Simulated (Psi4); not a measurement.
# C3H6O (propylene oxide): BHLYP/def2-SVP, part 2 of 2

Psi4 1.11. The steps go on from the part before.

### Step 3. The triplet, same level

Input file c3h6o.py:

```python
import psi4

psi4.set_memory('1600 MB')
psi4.set_num_threads(1)
psi4.set_output_file('psi4.out', False)

m = psi4.geometry("""
0 3
C
C 1 1.495183
C 2 1.458886 1 122.20106
O 3 1.418226 2 59.13745 1 103.93334
H 1 1.091447 2 110.5205 4 43.24521
H 1 1.093153 5 108.69779 2 -121.49635
H 1 1.092782 5 108.30038 6 -117.09148
H 2 1.089949 4 113.33883 3 108.58394
H 3 1.088005 4 115.27681 2 110.06305
H 3 1.087276 9 115.4942 4 -138.57538
units angstrom
symmetry c1
""")

psi4.set_options({
    'basis': 'def2-SVP',
    'reference': 'uks',
    'puream': True,
    'e_convergence': 1e-09,
    'd_convergence': 1e-08,
    'scf_type': 'pk',
    'dft_radial_points': 99,
    'dft_spherical_points': 590,
    'maxiter': 200,
})

e, wfn = psi4.energy("bhhlyp", return_wfn=True)
print(f'bhhlyp energy: {e:.10f} Eh')
```

Started as:

```console
python c3h6o.py
```

psi4.out:

```text
Psi4 1.11 release

   => Loading Basis Set <=

    Name: DEF2-SVP
    Role: ORBITAL
    Keyword: BASIS

         ---------------------------------------------------------
                                   SCF
                              UKS Reference
                        1 Threads,   1525 MiB Core
         ---------------------------------------------------------

  ==> Geometry <==

    Molecular point group: c1
    Full point group: C1

    Geometry (in Angstrom), charge = 0, multiplicity = 3:

       Center              X                  Y                   Z               Mass
    ------------   -----------------  -----------------  -----------------  -----------------
         C           -0.310755024588     0.426960557150    -1.468102050569    12.000000000000
         C           -0.310755024588     0.426960557150     0.027080949431    12.000000000000
         C           -0.310755024588    -0.807524423611     0.804509527033    12.000000000000
         O            0.870830420454    -0.035694136631     0.664871311482    15.994914619570
         H            0.127243475269    -0.496636874402    -1.850700603054     1.007825032230
         H           -1.330391369132     0.516531764352    -1.851901744593     1.007825032230
         H            0.270374099786     1.268002257798    -1.854250076719     1.007825032230
         H           -0.739009188808     1.310666042097     0.499999345460     1.007825032230
         H           -0.307242772558    -1.761263346185     0.280940418244     1.007825032230
         H           -0.741364441719    -0.823245440254     1.802756730731     1.007825032230

  Running in c1 symmetry.

  Rotational constants: A =      0.61432  B =      0.22460  C =      0.20059 [cm^-1]
  Rotational constants: A =  18416.98090  B =   6733.28824  C =   6013.54076 [MHz]
  Nuclear repulsion =  125.391482930400130

  Charge       = 0
  Multiplicity = 3
  Electrons    = 32
  Nalpha       = 17
  Nbeta        = 15

  ==> Algorithm <==

  SCF Algorithm Type is PK.
  DIIS enabled.
  MOM disabled.
  Fractional occupation disabled.
  Guess Type is SAD.
  Energy threshold   = 1.00e-09
  Density threshold  = 1.00e-08
  Integral threshold = 1.00e-12

  ==> Primary Basis <==

  Basis Set: DEF2-SVP
    Blend: DEF2-SVP
    Number of shells: 42
    Number of basis functions: 86
    Number of Cartesian functions: 90
    Spherical Harmonics?: true
    Max angular momentum: 2

  ==> DFT Potential <==

   => LibXC <=

    Version 7.1.2

   => Composite Functional: BHANDHLYP <=

    BHandHLYP Hyb-GGA Exchange-Correlation Functional

    Defined through Gaussian implementation.

    Deriv               =              1
    GGA                 =           TRUE
    Meta                =          FALSE

    Exchange Hybrid     =           TRUE
    MP2 Hybrid          =          FALSE

   => Exchange Functionals <=

    0.5000         Becke 88

   => Exact (HF) Exchange <=

    0.5000               HF

   => Correlation Functionals <=

    1.0000   Lee, Yang & Parr

   => LibXC Density Thresholds  <==

    XC_HYB_GGA_XC_BHANDHLYP:  1.00E-15

   => Molecular Quadrature <=

    Radial Scheme          =       TREUTLER
    Pruning Scheme         =           NONE
    Nuclear Scheme         =       TREUTLER

    Blocking Scheme        =         OCTREE
    BS radius alpha        =              1
    Pruning alpha          =              1
    Radial Points          =             99
    Spherical Points       =            590
    Total Points           =         549531
    Total Blocks           =           3947
    Max Points             =            256
    Max Functions          =             86
    Weights Tolerance      =       1.00E-15

  ==> Integral Setup <==

  Using in-core PK algorithm.
   Calculation information:
      Number of atoms:                  10
      Number of AO shells:              42
      Number of primitives:             78
      Number of atomic orbitals:        90
      Number of basis functions:        86

      Integral cutoff                 1.00e-12
      Number of threads:                 1

  Performing in-core PK
  Using 13998822 doubles for integral storage.
  We computed 401456 shell quartets total.
  Whereas there are 408156 unique shell quartets.

  ==> DiskJK: Disk-Based J/K Matrices <==

    J tasked:                  Yes
    K tasked:                  Yes
    wK tasked:                  No
    Memory [MiB]:              417
    Schwarz Cutoff:          1E-12

  Cached 50.0% of DFT collocation blocks in 0.592 [GiB].

  Minimum eigenvalue in the overlap matrix is 1.8988512503E-03.
  Reciprocal condition number of the overlap matrix is 3.1563720870E-04.
    Using symmetric orthogonalization.

  ==> Pre-Iterations <==

  SCF Guess: Superposition of Atomic Densities via on-the-fly atomic UHF (no occupation information).

   -------------------------
    Irrep   Nso     Nmo
   -------------------------
     A         86      86
   -------------------------
    Total      86      86
   -------------------------

  ==> Iterations <==

                        Total Energy        Delta E     RMS |[F,P]|

   @UKS iter SAD:  -192.45622756827038   -1.92456e+02   0.00000e+00
   @UKS iter   1:  -192.35423101335127    1.01997e-01   6.58672e-03 ADIIS/DIIS
   @UKS iter   2:  -192.41118587923924   -5.69549e-02   5.73303e-03 ADIIS/DIIS
   @UKS iter   3:  -192.53542076790848   -1.24235e-01   1.05548e-03 ADIIS/DIIS
   @UKS iter   4:  -192.53918912887710   -3.76836e-03   4.03769e-04 ADIIS/DIIS
   @UKS iter   5:  -192.54046491281446   -1.27578e-03   1.48981e-04 ADIIS/DIIS
   @UKS iter   6:  -192.54095794186438   -4.93029e-04   8.01053e-05 DIIS
   @UKS iter   7:  -192.54128650819015   -3.28566e-04   8.25683e-05 DIIS
   @UKS iter   8:  -192.54146248018003   -1.75972e-04   7.00344e-05 DIIS
   @UKS iter   9:  -192.54201769649501   -5.55216e-04   5.88178e-05 DIIS
   @UKS iter  10:  -192.54258087828458   -5.63182e-04   4.88495e-05 DIIS
   @UKS iter  11:  -192.54263491770553   -5.40394e-05   2.70613e-05 DIIS
   @UKS iter  12:  -192.54272247189823   -8.75542e-05   1.26329e-05 DIIS
   @UKS iter  13:  -192.54273530481979   -1.28329e-05   7.54828e-06 DIIS
   @UKS iter  14:  -192.54273627390114   -9.69081e-07   6.23633e-06 DIIS
   @UKS iter  15:  -192.54273702456209   -7.50661e-07   2.64118e-06 DIIS
   @UKS iter  16:  -192.54273751763171   -4.93070e-07   1.86826e-06 DIIS
   @UKS iter  17:  -192.54273775741166   -2.39780e-07   8.78013e-07 DIIS
   @UKS iter  18:  -192.54273781806586   -6.06542e-08   9.70350e-07 DIIS
   @UKS iter  19:  -192.54273784547874   -2.74129e-08   8.05497e-07 DIIS
   @UKS iter  20:  -192.54273786256476   -1.70860e-08   2.23296e-07 DIIS
   @UKS iter  21:  -192.54273786486561   -2.30085e-09   1.01595e-07 DIIS
   @UKS iter  22:  -192.54273786520298   -3.37366e-10   4.46717e-08 DIIS
   @UKS iter  23:  -192.54273786525783   -5.48539e-11   1.94530e-08 DIIS
   @UKS iter  24:  -192.54273786527122   -1.33866e-11   1.23554e-08 DIIS
   @UKS iter  25:  -192.54273786528339   -1.21645e-11   7.89908e-09 DIIS
  Energy and wave function converged.

  ==> Post-Iterations <==

   Electrons on quadrature grid:
      Nalpha   =   17.0000000850 ; deviation = 8.502e-08
      Nbeta    =   14.9999998020 ; deviation = -1.980e-07
      Ntotal   =   31.9999998870 ; deviation = -1.130e-07

   @Spin Contamination Metric:   7.813500001E-03
   @S^2 Expected:                2.000000000E+00
   @S^2 Observed:                2.007813500E+00
   @S   Expected:                1.000000000E+00
   @S   Observed:                1.000000000E+00

    Orbital Energies [Eh]
    ---------------------

    Alpha Occupied:

       1A    -19.806536     2A    -10.634887     3A    -10.604850
       4A    -10.589296     5A     -1.304115     6A     -0.869498
       7A     -0.781574     8A     -0.711724     9A     -0.647560
      10A     -0.586563    11A     -0.545612    12A     -0.500886
      13A     -0.473920    14A     -0.447231    15A     -0.434757
      16A     -0.388875    17A     -0.022870

    Alpha Virtual:

      18A      0.102633    19A      0.127604    20A      0.140183
      21A      0.157174    22A      0.176495    23A      0.183322
      24A      0.201995    25A      0.289806    26A      0.372179
      27A      0.444736    28A      0.488781    29A      0.519419
      30A      0.530606    31A      0.558578    32A      0.584692
      33A      0.636605    34A      0.681873    35A      0.713902
      36A      0.723540    37A      0.733480    38A      0.739866
      39A      0.748680    40A      0.761432    41A      0.786929
      42A      0.808695    43A      0.908579    44A      0.935676
      45A      0.977909    46A      1.044463    47A      1.273814
      48A      1.317423    49A      1.370402    50A      1.431379
      51A      1.497750    52A      1.613347    53A      1.629384
      54A      1.646238    55A      1.720951    56A      1.740034
      57A      1.799225    58A      1.821464    59A      1.860237
      60A      1.872431    61A      1.898681    62A      1.925623
      63A      1.982485    64A      2.012254    65A      2.128511
      66A      2.148245    67A      2.183906    68A      2.205335
      69A      2.339454    70A      2.397831    71A      2.430577
      72A      2.546371    73A      2.601180    74A      2.650513
      75A      2.742154    76A      2.808553    77A      2.857693
      78A      2.882664    79A      2.945589    80A      3.039747
      81A      3.063556    82A      3.125629    83A      3.169103
      84A      3.259875    85A      3.375351    86A      3.522209

    Beta Occupied:

       1A    -19.767511     2A    -10.631279     3A    -10.604397
       4A    -10.579656     5A     -1.222785     6A     -0.852362
       7A     -0.736760     8A     -0.679629     9A     -0.580611
      10A     -0.540727    11A     -0.501833    12A     -0.479747
      13A     -0.452931    14A     -0.417508    15A     -0.355018

    Beta Virtual:

      16A     -0.120725    17A      0.105416    18A      0.130733
      19A      0.150050    20A      0.161876    21A      0.186135
      22A      0.188222    23A      0.208054    24A      0.210882
      25A      0.294618    26A      0.382331    27A      0.450465
      28A      0.498264    29A      0.528826    30A      0.555511
      31A      0.575256    32A      0.613151    33A      0.662744
      34A      0.702574    35A      0.716191    36A      0.732944
      37A      0.739780    38A      0.744002    39A      0.755127
      40A      0.769023    41A      0.801295    42A      0.823566
      43A      0.930854    44A      0.943570    45A      1.000551
      46A      1.106936    47A      1.292379    48A      1.348853
      49A      1.393585    50A      1.458843    51A      1.514300
      52A      1.616149    53A      1.642842    54A      1.660631
      55A      1.733975    56A      1.753003    57A      1.813664
      58A      1.830102    59A      1.861556    60A      1.875888
      61A      1.907024    62A      1.934770    63A      1.989859
      64A      2.019551    65A      2.147127    66A      2.175000
      67A      2.199232    68A      2.220032    69A      2.350367
      70A      2.418239    71A      2.445353    72A      2.552651
      73A      2.609814    74A      2.662113    75A      2.752140
      76A      2.839922    77A      2.885554    78A      2.943194
      79A      2.973670    80A      3.052498    81A      3.083707
      82A      3.134378    83A      3.209901    84A      3.271946
      85A      3.433982    86A      3.552367

    Final Occupation by Irrep:
              A
    DOCC [    15 ]
    SOCC [     2 ]
    NA   [    17 ]
    NB   [    15 ]

  @UKS Final Energy:  -192.54273786528339

   => Energetics <=

    Nuclear Repulsion Energy =            125.3914829304001302
    One-Electron Energy =                -508.0188861118760997
    Two-Electron Energy =                 204.1207286413801114
    DFT Exchange-Correlation Energy =     -14.0360633251875146
    Empirical Dispersion Energy =           0.0000000000000000
    VV10 Nonlocal Energy =                  0.0000000000000000
    Total Energy =                       -192.5427378652833852

  UHF NO Occupations:
  HONO-2 :   15  A 1.9987472
  HONO-1 :   16  A 1.0000000
  HONO-0 :   17  A 1.0000000
  LUNO+0 :   18  A 0.0012528
  LUNO+1 :   19  A 0.0010423
  LUNO+2 :   20  A 0.0008745
  LUNO+3 :   21  A 0.0003678

Computation Completed

Properties will be evaluated at   0.000000,   0.000000,   0.000000 [a0]

Properties computed using the SCF density matrix

 Multipole Moments:

 ------------------------------------------------------------------------------------
     Multipole            Electronic (a.u.)      Nuclear  (a.u.)        Total (a.u.)
 ------------------------------------------------------------------------------------

 L = 1.  Multiply by 2.5417464519 to convert [e a0] to [Debye]
 Dipole X            :          2.4877425           -2.5460985           -0.0583559
 Dipole Y            :          0.5378462            0.0130041            0.5508503
 Dipole Z            :          2.3936442           -2.7840482           -0.3904040
 Magnitude           :                                                    0.6776848

 ------------------------------------------------------------------------------------

	total time  =         74 seconds =       1.23 minutes
```

The script printed:

```text
bhhlyp energy: -192.5427378653 Eh
```

Run time: 76 s. Hardware: 1 thread of Intel Xeon Platinum 8259CL at 2.50GHz (Skylake/Cascade Lake), shared host; peak memory 0.96 GiB.

### Step 4. Outcome

This closing draws on all 2 parts.

At BHLYP/def2-SVP:

```
                                        quantity          value
                           singlet: total energy  -192.84561 Eh
                          singlet: dipole moment         2.13 D
                            singlet: HOMO energy       -9.29 eV
                            singlet: LUMO energy        2.86 eV
                          singlet: HOMO–LUMO gap       12.15 eV
                           triplet: total energy  -192.54274 Eh
                          triplet: dipole moment         1.72 D
     triplet: HOMO energy (highest over α and β)       -0.62 eV
                                   triplet: ⟨S²⟩          2.008
vertical energy of the triplet above the singlet       8.242 eV
```

**Reading.** At this shape the triplet lies 8.24 eV (190 kcal/mol) above the singlet. At BHLYP/def2-SVP: Experiment gives 2.01 D for the dipole moment (NIST CCCBDB), so the computed value is 0.12 D (6 %) too high.
